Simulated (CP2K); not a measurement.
# H2S (SMILES S) at PBE0/TZV2P-MOLOPT-PBE0-GTH (core potential)

What is the vertical singlet–triplet gap of H2S at PBE0/TZV2P-MOLOPT-PBE0-GTH (core potential)? 

Program for the calculation: CP2K 2026.2.

1 further run of the same task is left out (set aside as unsound or not needed).

**The experiment to reproduce.**

NIST CCCBDB quotes, for the gas: dipole moment 0.97 D.

The results are compared with them further down.

## 1. The molecule

H2S has 3 atoms, charge 0, and is taken as a singlet. As SMILES, `S`. The coordinates come from a PBE0-D4/def2-TZVP relaxation.

Bond lengths: S1–H2 1.341 Å, S1–H3 1.341 Å. Angles: H2–S1–H3 92.3°.

## 2. The energy at PBE0/TZV2P-MOLOPT-PBE0-GTH (core potential)

run.inp reads:

```
&GLOBAL
   PROJECT_NAME run
   RUN_TYPE ENERGY
   PRINT_LEVEL MEDIUM
&END GLOBAL
&FORCE_EVAL
   METHOD QS
   &DFT
      BASIS_SET_FILE_NAME BASIS_MOLOPT_UZH
      BASIS_SET_FILE_NAME BASIS_ADMM_UZH
      POTENTIAL_FILE_NAME POTENTIAL_UZH
      # Quickstep
      &QS
         METHOD GPW
         EPS_DEFAULT 1.0E-10
      &END QS
      &MGRID
         CUTOFF 400
         REL_CUTOFF 50
         NGRIDS 4
      &END MGRID
      &POISSON
         PERIODIC NONE
         POISSON_SOLVER MULTIPOLE
      &END POISSON
      &SCF
         SCF_GUESS ATOMIC
         EPS_SCF 1.0E-06
         MAX_SCF 40
         &OT
            MINIMIZER DIIS
            PRECONDITIONER FULL_ALL
         &END OT
         &OUTER_SCF
            EPS_SCF 1.0E-06
            MAX_SCF 8
         &END OUTER_SCF
      &END SCF
      &XC
         &XC_FUNCTIONAL
            &PBE
               SCALE_X 0.75
               SCALE_C 1.0
            &END PBE
         &END XC_FUNCTIONAL
         # exact exchange
         &HF
            FRACTION 0.25
            &SCREENING
               EPS_SCHWARZ 1.0E-09
            &END SCREENING
            &MEMORY
               MAX_MEMORY 1050
            &END MEMORY
         &END HF
      &END XC
      &AUXILIARY_DENSITY_MATRIX_METHOD
         ADMM_TYPE ADMMS
         EXCH_CORRECTION_FUNC PBEX
      &END AUXILIARY_DENSITY_MATRIX_METHOD
      # extra output
      &PRINT
         &MOMENTS
            PERIODIC F
            REFERENCE COM
            MAX_MOMENT 1
         &END MOMENTS
         &MO_CUBES
            NLUMO 1
            NHOMO -1
            WRITE_CUBE F
         &END MO_CUBES
         &HIRSHFELD OFF
         &END HIRSHFELD
      &END PRINT
   &END DFT
   # atoms, cell and kinds
   &SUBSYS
      &CELL
         ABC 8.1 8.7 7.7
         PERIODIC NONE
      &END CELL
      &COORD
         S      0.495500    -0.280600     0.243900
         H      0.097900     0.997700     0.162400
         H     -0.593400    -0.717100    -0.406300
      &END COORD
      &TOPOLOGY
         &CENTER_COORDINATES
         &END CENTER_COORDINATES
      &END TOPOLOGY
      &KIND S
         BASIS_SET ORB TZV2P-MOLOPT-PBE0-GTH-q6
         BASIS_SET AUX_FIT admm-tzp-q6
         POTENTIAL GTH-PBE0-q6
      &END KIND
      &KIND H
         BASIS_SET ORB TZV2P-MOLOPT-PBE0-GTH-q1
         BASIS_SET AUX_FIT admm-tzp-q1
         POTENTIAL GTH-PBE0-q1
      &END KIND
   &END SUBSYS
&END FORCE_EVAL
```

Command:

```bash
$ OMP_NUM_THREADS=1 cp2k.psmp -i run.inp > run.out 2>&1
```

The log of the run:

```text
CP2K| version string:                                       CP2K version 2026.2
[...]
 GLOBAL| Method name                                                        CP2K
[...]
 GLOBAL| Run type                                                         ENERGY
[...]
 DFT| Spin restricted Kohn-Sham (RKS) calculation                            RKS
 DFT| Multiplicity                                                             1
[...]
 DFT| Charge                                                                   0
[...]
 FUNCTIONAL| PBE:
 QS| Method:                                                                 GPW
[...]
 QS| Density cutoff [a.u.]:                                                200.0
[...]
 QS| Relative density cutoff [a.u.]:                                        25.0
[...]
                             - Atoms:                                          3
[...]
                             - Spherical basis functions:                     57
[...]
 Number of electrons:                                                          8
[...]
     1 OT DIIS     0.15E+00    1.1     0.22171820       -10.6273772208 -1.06E+01
[...]
    14 OT DIIS     0.15E+00    0.9     0.00000087       -11.4079754688 -2.16E-11
  *** SCF run converged in    14 steps ***
[...]
  Overlap energy of the core charge distribution:               0.00000031251397
  Self energy of the core charge distribution:                -26.75307031501308
  Core Hamiltonian energy:                                      6.32570136985560
  Hartree energy:                                              11.95654744574712
  Exchange-correlation energy:                                 -2.26448339202024
  Hartree-Fock Exchange energy:                                -0.67267088987704
  Total energy:                                               -11.40797546879366
[...]
                     Mulliken Population Analysis
 #  Atom  Element  Kind  Atomic population                           Net charge
       1     S        1          6.269244                             -0.269244
       2     H        2          0.865894                              0.134106
       3     H        2          0.864861                              0.135139
 # Total charge                              8.000000                 -0.000000
[...]
  Dipole moment [Debye]
    X= -0.8968085E+00 Y=  0.5048537E+00 Z= -0.4433703E+00  Total=      1.1205891
[...]
 WARNING : did not converge in ot_eigensolver
 number of iterations          299  exceeded maximum
 current gradient / target gradient   3.3145049045674928E-004  /    1.0000000000000001E-005
[...]
 HOMO - LUMO gap [eV] :    8.194913
 ENERGY| Total FORCE_EVAL ( QS ) energy [hartree]            -11.407975468793662
[...]
```

Wall time 14 s (1 thread of Intel Xeon 6975P-C (Granite Rapids), shared host); peak memory 0.61 GiB.

## 3. The triplet at the same level

molecule.xyz reads:

```xyz
3

S      0.495500    -0.280600     0.243900
H      0.097900     0.997700     0.162400
H     -0.593400    -0.717100    -0.406300
```

run.inp reads:

```
&global
 project run
 run_type ENERGY
 print_level MEDIUM
&end global

&force_eval
 method QUICKSTEP
 &dft
  basis_set_file_name BASIS_MOLOPT_UZH
  basis_set_file_name BASIS_ADMM_UZH
  potential_file_name POTENTIAL_UZH
  multiplicity 3
  lsd T
  # Quickstep
  &qs
   method GPW
   eps_default 1.0E-10
  &end qs
  &mgrid
   cutoff 400
   rel_cutoff 50
   ngrids 4
  &end mgrid
  &poisson
   periodic NONE
   poisson_solver MULTIPOLE
  &end poisson
  # SCF settings
  &scf
   scf_guess ATOMIC
   eps_scf 1.0E-06
   max_scf 50
   &ot
    minimizer DIIS
    preconditioner FULL_ALL
   &end ot
   &outer_scf
    eps_scf 1.0E-06
    max_scf 10
   &end outer_scf
  &end scf
  # functional
  &xc
   &xc_functional
    &pbe
     scale_x 0.75
     scale_c 1.0
    &end pbe
   &end xc_functional
   &hf
    fraction 0.25
    &screening
     eps_schwarz 1.0E-09
    &end screening
    &memory
     max_memory 1050
    &end memory
   &end hf
  &end xc
  &auxiliary_density_matrix_method
   admm_type ADMMS
   exch_correction_func PBEX
  &end auxiliary_density_matrix_method
  # extra output
  &print
   &moments
    periodic F
    reference COM
    max_moment 1
   &end moments
   &mo_cubes
    nlumo 1
    nhomo -1
    write_cube F
   &end mo_cubes
   &hirshfeld OFF
   &end hirshfeld
  &end print
 &end dft
 # structure
 &subsys
  &cell
   abc 8.1 8.7 7.7
   periodic NONE
  &end cell
  &topology
   coord_file_name molecule.xyz
   coord_file_format XYZ
   &center_coordinates
   &end center_coordinates
  &end topology
  &kind S
   basis_set ORB TZV2P-MOLOPT-PBE0-GTH-q6
   basis_set AUX_FIT admm-tzp-q6
   potential GTH-PBE0-q6
  &end kind
  &kind H
   basis_set ORB TZV2P-MOLOPT-PBE0-GTH-q1
   basis_set AUX_FIT admm-tzp-q1
   potential GTH-PBE0-q1
  &end kind
 &end subsys
&end force_eval
```

Command:

```bash
$ OMP_NUM_THREADS=1 cp2k.psmp -i run.inp > run.out 2>&1
```

The log of the run:

```text
CP2K| version string:                                       CP2K version 2026.2
[...]
 GLOBAL| Method name                                                        CP2K
[...]
 GLOBAL| Run type                                                         ENERGY
[...]
 DFT| Spin unrestricted (spin-polarized) Kohn-Sham calculation               UKS
 DFT| Multiplicity                                                             3
[...]
 DFT| Charge                                                                   0
[...]
 FUNCTIONAL| PBE:
 QS| Method:                                                                 GPW
[...]
 QS| Density cutoff [a.u.]:                                                200.0
[...]
 QS| Relative density cutoff [a.u.]:                                        25.0
[...]
                             - Atoms:                                          3
[...]
                             - Spherical basis functions:                     57
[...]
 Number of electrons:                                                          5
[...]
     1 OT DIIS     0.15E+00    2.6     0.12222756       -10.4478410559 -1.04E+01
[...]
    27 OT DIIS     0.15E+00    2.4     0.00000096       -11.2035582951 -3.93E-10
  *** SCF run converged in    27 steps ***
[...]
  Overlap energy of the core charge distribution:               0.00000031251397
  Self energy of the core charge distribution:                -26.75307031501308
  Core Hamiltonian energy:                                      6.54942005565702
  Hartree energy:                                              11.96336907396750
  Exchange-correlation energy:                                 -2.28249076505513
  Hartree-Fock Exchange energy:                                -0.68078665713952
  Total energy:                                               -11.20355829506924
[...]
                     Mulliken Population Analysis
 #  Atom  Element  Kind  Atomic population (alpha,beta) Net charge  Spin moment
       1     S        1         3.759044     2.259990    -0.019034     1.499054
       2     H        2         0.620170     0.370155     0.009675     0.250015
       3     H        2         0.620786     0.369855     0.009359     0.250931
 # Total charge and spin        5.000000     3.000000     0.000000     2.000000
[...]
  Dipole moment [Debye]
    X= -0.4404519E+00 Y=  0.2480581E+00 Z= -0.2185069E+00  Total=      0.5507050
[...]
 WARNING : did not converge in ot_eigensolver
 number of iterations          299  exceeded maximum
 current gradient / target gradient   1.6398434300924706E-005  /    1.0000000000000001E-005
[...]
 HOMO - LUMO gap [eV] :    5.221589
 ENERGY| Total FORCE_EVAL ( QS ) energy [hartree]            -11.203558295069236
[...]
```

Run time: 69 s. Hardware: 1 thread of Intel Xeon 6975P-C (Granite Rapids), shared host; peak memory 0.78 GiB.

## 4. Results

Level: PBE0/TZV2P-MOLOPT-PBE0-GTH (core potential).

| quantity | value |
| --- | --- |
| singlet: total energy | -11.40798 Eh |
| singlet: dipole moment | 1.12 D |
| singlet: HOMO energy | -7.40 eV |
| singlet: LUMO energy | 0.79 eV |
| singlet: HOMO–LUMO gap | 8.19 eV |
| triplet: total energy | -11.20356 Eh |
| triplet: dipole moment | 0.55 D |
| triplet: HOMO energy (highest over α and β) | -1.99 eV |
| triplet: ⟨S²⟩ | 2.008 |
| vertical energy of the triplet above the singlet | 5.562 eV |

What this shows: At this shape the triplet lies 5.56 eV (128 kcal/mol) above the singlet. At PBE0/TZV2P-MOLOPT-PBE0-GTH: Experiment gives 0.97 D for the dipole moment (NIST CCCBDB), so the computed value is 0.15 D (16 %) too high.
